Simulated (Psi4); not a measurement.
# C4H4O (SMILES c1ccoc1) at PBE/def2-SVP

What is the vertical ionisation energy of C4H4O at PBE/def2-SVP? 

The results are computed with Psi4 1.11.

2 further runs of the same task are left out: 2 set aside as unsound or not needed.

**What was measured.**

NIST CCCBDB quotes, for the gas: dipole moment 0.66 D.

The results are compared with them further down.

**1. The system as given**

C4H4O has 9 atoms, charge 0, and is taken as a singlet. As SMILES, `c1ccoc1`. The shape is that of a PBE0-D4/def2-TZVP optimisation.

Bond lengths: C1–C2 1.427 Å, C2–C3 1.353 Å, C3–O4 1.351 Å, C1–C5 1.353 Å, O4–C5 1.351 Å, C1–H6 1.078 Å, C2–H7 1.078 Å, C3–H8 1.077 Å, C5–H9 1.077 Å. Some angles: C1–C2–C3 106.0°, C2–C1–C5 106.0°, C2–C3–O4 110.5°, C3–O4–C5 107.0°, C1–C5–O4 110.5°, C1–C2–H7 127.6°, C3–C2–H7 126.5°, C2–C1–H6 127.6°, C5–C1–H6 126.5°, C2–C3–H8 133.4°.

**2. A single-point energy at PBE/def2-SVP**

The input, c4h4o.json:

```json
{
 "schema_name": "qcschema_input",
 "schema_version": 1,
 "molecule": {
  "schema_name": "qcschema_molecule",
  "schema_version": 2,
  "symbols": ["C", "C", "C", "O", "C", "H", "H", "H", "H"],
  "geometry": [0.53120201, 1.84701831, -0.15873699, 1.54504008, -0.47016386, -1.09528526, -0.00094486, -2.31453656, -0.23168042, -1.89161585, -1.317895, 1.16482718, -1.54447316, 1.21150342, 1.19222821, 1.25402226, 3.72861862, -0.45523502, 3.20176297, -0.7224423, -2.25406532, -0.01247219, -4.33994502, -0.43595982, -2.91509152, 2.29034806, 2.2417821],
  "molecular_charge": 0,
  "molecular_multiplicity": 1,
  "fix_symmetry": "c1",
  "fix_com": true,
  "fix_orientation": true
 },
 "driver": "energy",
 "model": {
  "method": "pbe",
  "basis": "def2-SVP"
 },
 "keywords": {
  "puream": true,
  "e_convergence": 1e-09,
  "d_convergence": 1e-08,
  "scf_type": "pk",
  "dft_radial_points": 99,
  "dft_spherical_points": 590,
  "scf_properties": ["DIPOLE", "QUADRUPOLE", "WIBERG_LOWDIN_INDICES"]
 }
}
```

Launch:

```console
$ psi4 --qcschema c4h4o.json -n 1 --memory 1600MB
```

stdout:

```text
[...]
  Running in c1 symmetry.
[...]
  Nuclear repulsion =  161.791644032132041
[...]
  Multiplicity = 1
[...]
  Nalpha       = 18
  Nbeta        = 18
[...]
    Number of basis functions: 90
[...]
   @RKS iter   1:  -229.19866422680676    2.43231e-01   8.92451e-03 ADIIS/DIIS
[...]
   @RKS iter  12:  -229.57938396383582   -1.98952e-12   2.04401e-09 DIIS
[...]
    Orbital Energies [Eh]
    ---------------------
    Doubly Occupied:
       1A    -18.824116     2A     -9.937474     3A     -9.937472
       4A     -9.892184     5A     -9.892133     6A     -1.018859
       7A     -0.719172     8A     -0.672588     9A     -0.540300
      10A     -0.504945    11A     -0.485479    12A     -0.404945
      13A     -0.396596    14A     -0.360667    15A     -0.351559
      16A     -0.321642    17A     -0.248175    18A     -0.204425
[...]
  @RKS Final Energy:  -229.57938396383582
   => Energetics <=
    Nuclear Repulsion Energy =            161.7916440321320408
    One-Electron Energy =                -630.8173914899508645
    Two-Electron Energy =                 270.9230039540196913
    DFT Exchange-Correlation Energy =     -31.4766404600366485
    Empirical Dispersion Energy =           0.0000000000000000
    VV10 Nonlocal Energy =                  0.0000000000000000
    Total Energy =                       -229.5793839638358236
[...]
 Multipole Moments:
 ------------------------------------------------------------------------------------
     Multipole            Electronic (a.u.)      Nuclear  (a.u.)        Total (a.u.)
 ------------------------------------------------------------------------------------
 L = 1.  Multiply by 2.5417464519 to convert [e a0] to [Debye]
 Dipole X            :         10.5499544          -10.4197609            0.1301935
 Dipole Y            :          8.0328515           -7.9436528            0.0891987
 Dipole Z            :         -6.7339508            6.6542926           -0.0796582
 Magnitude           :                                                    0.1767829
 L = 2.  Multiply by 1.3450342976 to convert [e a0^2] to [Debye ang]
 Quadrupole XX       :       -100.5452944           79.2757922          -21.2695022
 Quadrupole XY       :         -6.7561220            5.9984661           -0.7576559
[...]
```

The result, in JSON:

```text
{
 "driver": "energy",
 "model": {
  "method": "pbe",
  "basis": "def2-SVP"
 },
 "success": true,
 "return_result": -229.57938396383582,
 "properties": {
  "calcinfo_nbasis": 90,
  "calcinfo_nmo": 90,
  "calcinfo_nalpha": 18,
  "calcinfo_nbeta": 18,
  "calcinfo_natom": 9,
  "nuclear_repulsion_energy": 161.79164403213204,
  "return_energy": -229.57938396383582,
  "scf_one_electron_energy": -630.8173914899509,
  "scf_two_electron_energy": 270.9230039540197,
  "scf_xc_energy": -31.47664046003665,
  "scf_dipole_moment": [0.13019354280439543, 0.08919873138182766, -0.07965818318523876],
  "scf_total_energy": -229.57938396383582,
  "scf_iterations": 12
 }
}
```

It took 20 s on 1 thread of Intel Xeon Platinum 8488C (Sapphire Rapids), shared host; peak memory 0.93 GiB.

**3. The doublet cation: energy and forces at UPBE/def2-SVP**

The input, c4h4o.in:

```
memory 1.6 GB

molecule mol {
  1 2
  C      0.281100     0.977400    -0.084000
  C      0.817600    -0.248800    -0.579600
  C     -0.000500    -1.224800    -0.122600
  O     -1.001000    -0.697400     0.616400
  C     -0.817300     0.641100     0.630900
  H      0.663600     1.973100    -0.240900
  H      1.694300    -0.382300    -1.192800
  H     -0.006600    -2.296600    -0.230700
  H     -1.542600     1.212000     1.186300
  symmetry c1
  no_reorient
  no_com
}

set basis def2-SVP
set reference uks
set puream true
set e_convergence 1e-09
set d_convergence 1e-08
set scf_type pk
set dft_radial_points 99
set dft_spherical_points 590
set maxiter 100

e_tot, wfn = gradient('pbe', return_wfn=True)
oeprop(wfn, 'DIPOLE', 'QUADRUPOLE', 'WIBERG_LOWDIN_INDICES', title='PBE')
```

Launch:

```console
$ psi4 -i c4h4o.in -o c4h4o.out -n 1
```

c4h4o.out:

```text
[...]
  Running in c1 symmetry.
[...]
  Nuclear repulsion =  161.791643893696119
[...]
  Multiplicity = 2
[...]
  Nalpha       = 18
  Nbeta        = 17
[...]
    Number of basis functions: 90
[...]
   @UKS iter   1:  -229.04579987871841    3.96095e-01   6.59895e-03 ADIIS/DIIS
[...]
   @UKS iter  15:  -229.25053762942716   -3.69482e-13   5.48825e-09 DIIS
[...]
   @S^2 Observed:                7.558611332E-01
[...]
  @UKS Final Energy:  -229.25053762942716
   => Energetics <=
    Nuclear Repulsion Energy =            161.7916438936961185
    One-Electron Energy =                -621.2496152518995132
    Two-Electron Energy =                 261.3773186336279650
    DFT Exchange-Correlation Energy =     -31.1698849048517346
    Empirical Dispersion Energy =           0.0000000000000000
    VV10 Nonlocal Energy =                  0.0000000000000000
    Total Energy =                       -229.2505376294271571
[...]
  -Total Gradient:
     Atom            X                  Y                   Z
    ------   -----------------  -----------------  -----------------
       1       -0.054338434429     0.009551757581     0.038192165223
       2       -0.022929180012    -0.062433108932     0.009078984310
       3        0.034748085354     0.022725441389    -0.021347777414
       4        0.015016647492     0.010248079537    -0.009160908401
       5        0.034002312202     0.024390002109    -0.020739964083
       6       -0.005901250832    -0.012927317599     0.002676118300
       7       -0.011859666561     0.000744407689     0.008183035298
       8        0.000013254192     0.016670876370     0.001734247021
       9        0.011244893535    -0.008972594422    -0.008613813182
[...]
 Multipole Moments:
 ------------------------------------------------------------------------------------
     Multipole            Electronic (a.u.)      Nuclear  (a.u.)        Total (a.u.)
 ------------------------------------------------------------------------------------
 L = 1.  Multiply by 2.5417464519 to convert [e a0] to [Debye]
 Dipole X            :         10.4590445          -10.4197609            0.0392836
 Dipole Y            :          7.9480278           -7.9436527            0.0043751
 Dipole Z            :         -6.6705956            6.6542926           -0.0163030
 Magnitude           :                                                    0.0427567
 L = 2.  Multiply by 1.3450342976 to convert [e a0^2] to [Debye ang]
 Quadrupole XX       :        -95.7667998           79.2757924          -16.4910074
 Quadrupole XY       :         -7.5994333            5.9984662           -1.6009671
[...]
```

It took 39 s on 1 thread of Intel Xeon Platinum 8488C (Sapphire Rapids), shared host; peak memory 0.93 GiB.

**4. Summary of results**

Level: PBE/def2-SVP.

| quantity | value |
| --- | --- |
| singlet C4H4O: total energy | -229.57938 Eh |
| singlet C4H4O: dipole moment | 0.45 D |
| singlet C4H4O: HOMO energy | -5.56 eV |
| singlet C4H4O: LUMO energy | -0.47 eV |
| singlet C4H4O: HOMO–LUMO gap | 5.09 eV |
| doublet cation: total energy | -229.25054 Eh |
| doublet cation: HOMO energy (highest over α and β) | -13.55 eV |
| doublet cation: LUMO energy (lowest over α and β) | -12.31 eV |
| doublet cation: ⟨S²⟩ | 0.756 |
| doublet cation: largest force on an atom | 3.452 eV/Å |
| vertical ionisation energy (to the doublet cation) | 8.948 eV |

In words: The vertical ionisation energy comes to 8.95 eV (863 kJ/mol). −ε(HOMO) before ionisation, 5.56 eV, is 3.39 eV below this ionisation energy. At PBE/def2-SVP: Experiment gives 0.66 D for the dipole moment (NIST CCCBDB), so the computed value is 0.21 D (32 %) too low.
